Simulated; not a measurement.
Results of r²SCAN-D4 (plane waves, PAW) for rock-salt BaO.

Settings: plane-wave cutoff 560 eV, 10×10×10 k mesh, Fermi–Dirac smearing 0.01 eV, scalar-relativistic PAW data made under PBE.

Computed at the level's own relaxed cell.

Q: Give the computed volume per atom, equilibrium lattice constant a, band gap and direct gap at Γ.

A: 
* **volume per atom**: 21.15 Å³/atom
* **equilibrium lattice constant a**: 5.531 Å
* **band gap**: 2.35 eV
* **direct gap at Γ**: 4.70 eV

Measured, for comparison: band gap 4.4 eV (temperature not stated, no zero-point or thermal correction; as tabulated in Abedi et al. (2022), arXiv:2211.14644); equilibrium volume per atom 21.25 Å³/atom, lattice constant a 5.54 Å (300 K, no zero-point or thermal correction; as tabulated in Santana et al. (2016), arXiv:1608.06321). Computed (rounded) less measured: equilibrium volume per atom -0.5 %, lattice constant a -0.2 %. A static lattice is as a rule a little smaller and stiffer than an uncorrected measurement, which narrows the difference in the equilibrium volume per atom and would widen misses of the other sign.

Spin–orbit coupling is not included.

Static lattice: no zero-point or thermal effects.

Computing time: around 40 core-seconds (rough).
